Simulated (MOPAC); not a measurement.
MOPAC input (PM6):

```
PM6 FORCE THERMO(298,298) PRECISE LET UHF MS=0.5 GEO-OK AUX(PRECISION=9) THREADS=1
C3H6Cl

C     0.80083058 1   -0.05333140 1   -0.80844822 1
C     2.17082923 1   -0.03593141 1   -0.27731147 1
C    -0.26316980 1    0.75414930 1   -0.19728685 1
H     0.55011018 1   -0.70964003 1   -1.62662297 1
H     2.21313261 1   -0.54434130 1    0.70247852 1
Cl   -1.49913516 1   -0.37346427 1    0.49190387 1
H     2.88418093 1   -0.54948766 1   -0.93695122 1
H     2.54673693 1    0.98597752 1   -0.11956751 1
H     0.07848130 1    1.40135437 1    0.63291355 1
H    -0.79228742 1    1.38546442 1   -0.94048155 1
```

Output:

```
 *******************************************************************************
 **                                                                           **
 **                              MOPAC v23.2.5                                **
 **                                                                           **
 *******************************************************************************
 ** MOPAC's Digital Object Identifier: https://doi.org/10.5281/zenodo.6511958 **
 **                                                                           **
 ** Please cite the open-source release paper for use of this MOPAC version:  **
 ** J. E. Moussa and J. J. P. Stewart (2026)                                  **
 ** MOPAC: An open-source semiempirical molecular orbital program             **
 ** J. Open Source Softw., 11(119), 8025, https://doi.org/10.21105/joss.08025 **
 *******************************************************************************

                              PM6 CALCULATION RESULTS

 *******************************************************************************
 *  PM6        - The PM6 Hamiltonian to be used
 *  GEO-OK     - OVERRIDE INTERATOMIC DISTANCE AND OTHER SAFETY CHECKS
 *  UHF        - UNRESTRICTED HARTREE-FOCK CALCULATION
 *  MS=        - IN MECI, MAGNETIC COMPONENT OF SPIN =  0.5
 *  LET        - OVERRIDE SOME SAFETY CHECKS
 *  PRECISE    - TIGHTER CRITERIA TO BE USED
 *  FORCE      - FORCE CALCULATION SPECIFIED
 *  AUX        - OUTPUT AUXILIARY INFORMATION
 *  THERMO     - THERMODYNAMIC QUANTITIES TO BE CALCULATED
 *******************************************************************************
PM6 FORCE THERMO(298,298) PRECISE LET UHF MS=0.5 GEO-OK AUX(PRECISION=9) THREADS=1
 C3H6Cl

   ATOM   CHEMICAL          X               Y               Z
  NUMBER   SYMBOL      (ANGSTROMS)     (ANGSTROMS)     (ANGSTROMS)

     1       C          0.80083058  *  -0.05333140  *  -0.80844822  *
     2       C          2.17082923  *  -0.03593141  *  -0.27731147  *
     3       C         -0.26316980  *   0.75414930  *  -0.19728685  *
     4       H          0.55011018  *  -0.70964003  *  -1.62662297  *
     5       H          2.21313261  *  -0.54434130  *   0.70247852  *
     6      Cl         -1.49913516  *  -0.37346427  *   0.49190387  *
     7       H          2.88418093  *  -0.54948766  *  -0.93695122  *
     8       H          2.54673693  *   0.98597752  *  -0.11956751  *
     9       H          0.07848130  *   1.40135437  *   0.63291355  *
    10       H         -0.79228742  *   1.38546442  *  -0.94048155  *

          CARTESIAN COORDINATES

    NO.       ATOM           X           Y           Z

     1         C          0.8008     -0.0533     -0.8084
     2         C          2.1708     -0.0359     -0.2773
     3         C         -0.2632      0.7541     -0.1973
     4         H          0.5501     -0.7096     -1.6266
     5         H          2.2131     -0.5443      0.7025
     6        Cl         -1.4991     -0.3735      0.4919
     7         H          2.8842     -0.5495     -0.9370
     8         H          2.5467      0.9860     -0.1196
     9         H          0.0785      1.4014      0.6329
    10         H         -0.7923      1.3855     -0.9405

 General Reference for PM6:
 "Optimization of Parameters for Semiempirical Methods V: Modification of NDDO Approximations
[...]

 VIBRATION         20   20A           ATOM PAIR      ENERGY CONTRIBUTION    RADIAL
 FREQUENCY          2675.91         C  2 -- H  5         +68.8% ( 85.3%)     99.5%
 TRANSITION DIPOLE   0.6923         C  2 -- H  8         +24.5% ( 50.9%)     92.1%
 TRAVEL (Ang.)       0.2141         C  2 -- H  7          +5.8% ( 24.8%)     63.8%
 REDUCED MASS        0.5500         C  1 -- C  2          +0.8% (  9.1%)      0.0%
 EFFECTIVE MASS      1.4341
 FORCE CONSTANT      2.3203

 VIBRATION         21   21A           ATOM PAIR      ENERGY CONTRIBUTION    RADIAL
 FREQUENCY          2690.64         C  2 -- H  7         +52.2% ( 74.4%)     98.7%
 TRANSITION DIPOLE   0.5812         C  2 -- H  8         +41.1% ( 66.0%)     96.3%
 TRAVEL (Ang.)       0.2336         C  2 -- H  5          +3.9% ( 20.3%)     47.9%
 REDUCED MASS        0.4594         C  1 -- H  4          +1.9% ( 14.4%)    100.0%
 EFFECTIVE MASS      1.4464
 FORCE CONSTANT      1.9597

 VIBRATION         22   22A           ATOM PAIR      ENERGY CONTRIBUTION    RADIAL
 FREQUENCY          2716.94         C  3 -- H  9         +55.5% ( 73.5%)     97.4%
 TRANSITION DIPOLE   0.4835         C  3 -- H 10         +41.2% ( 63.3%)     95.4%
 TRAVEL (Ang.)       0.2295         C  1 -- H  4          +2.3% ( 14.9%)     97.6%
 REDUCED MASS        0.4711         C  1 -- C  3          +0.5% (  7.0%)     38.5%
 EFFECTIVE MASS      1.2309
 FORCE CONSTANT      2.0491

 VIBRATION         23   23A           ATOM PAIR      ENERGY CONTRIBUTION    RADIAL
 FREQUENCY          2759.42         C  1 -- H  4         +89.7% ( 95.2%)    100.0%
 TRANSITION DIPOLE   0.6756         C  2 -- H  7          +5.6% ( 23.8%)     99.9%
 TRAVEL (Ang.)       0.1779         C  3 -- H  9          +2.2% ( 15.1%)     98.7%
 REDUCED MASS        0.7724         C  1 -- C  2          +0.9% (  9.4%)     40.3%
 EFFECTIVE MASS      1.3737
 FORCE CONSTANT      3.4653

 VIBRATION         24   24A           ATOM PAIR      ENERGY CONTRIBUTION    RADIAL
 FREQUENCY          2781.15         C  2 -- H  7         +36.1% ( 58.0%)     96.2%
 TRANSITION DIPOLE   0.5263         C  2 -- H  8         +33.5% ( 55.8%)     95.7%
 TRAVEL (Ang.)       0.2825         C  2 -- H  5         +25.2% ( 48.4%)     93.6%
 REDUCED MASS        0.3039         C  1 -- H  4          +4.7% ( 21.0%)     98.6%
 EFFECTIVE MASS      1.1628
 FORCE CONSTANT      1.3849

      SYMMETRY NUMBER FOR POINT-GROUP C1  =  1

          SYSTEM IS A GROUND STATE

 C3H6Cl

          MOLECULE IS NOT LINEAR

          THERE ARE 24 GENUINE VIBRATIONS IN THIS SYSTEM
          THIS THERMODYNAMICS CALCULATION IS LIMITED TO
          MOLECULES WHICH HAVE NO INTERNAL ROTATIONS

                    CALCULATED THERMODYNAMIC PROPERTIES
                                          *
   TEMP. (K)   PARTITION FUNCTION   H.O.F.    ENTHALPY  HEAT CAPACITY ENTROPY
                                   KCAL/MOL   CAL/MOLE    CAL/K/MOL  CAL/K/MOL

 298.00  VIB.     0.7818D+02                  1866.1252    11.8947    14.9245
         ROT.     0.7653D+05                   888.2803     2.9808    25.3279
         INT.     0.5984D+07                  2754.4055    14.8755    40.2524
         TRA.     0.6600D+27                  1480.4672     4.9680    38.9573
         TOT.                       -2.445    4234.8727    19.8435    79.2097

   *: NOTE: HEATS OF FORMATION ARE RELATIVE TO THE
            ELEMENTS IN THEIR STANDARD STATE AT 298K
              (=  Standard Enthalpy of Formation).

            Hvib:  Zero-point energy is not included.
                   frequencies of less than zero cm-1 are not included.
            Hrot = (3/2)RT
            Htra = (3/2)RT + pV = (5/2)RT

            Heat capacity is Cp, not Cv

          For more information, see: HTTP://OpenMOPAC.net/Manual/thermochemistry.html

           FORCE CONSTANT IN CARTESIAN COORDINATES (Millidynes/A)

    ATOM   CHEMICAL       X               Y               Z
   NUMBER   SYMBOL  FORCE CONSTANT  FORCE CONSTANT  FORCE CONSTANT

      1       C        9.013920        7.925445        1.950530
      2       C        7.962805        6.343125        5.627314
      3       C        5.932784        7.373124        4.353741
      4       H        1.653422        3.406728        0.187187
      5       H        1.130584        0.848677        3.230562
      6      Cl        1.170378        0.386997        2.727102
      7       H        1.271917        3.489406        0.604899
      8       H        1.240048        1.831164        2.225541
      9       H        1.722056        3.042747        0.660331
     10       H        2.194027        0.642111        2.483062

 **********************
 *                    *
 * JOB ENDED NORMALLY *
 *                    *
 **********************

 == MOPAC DONE ==
```
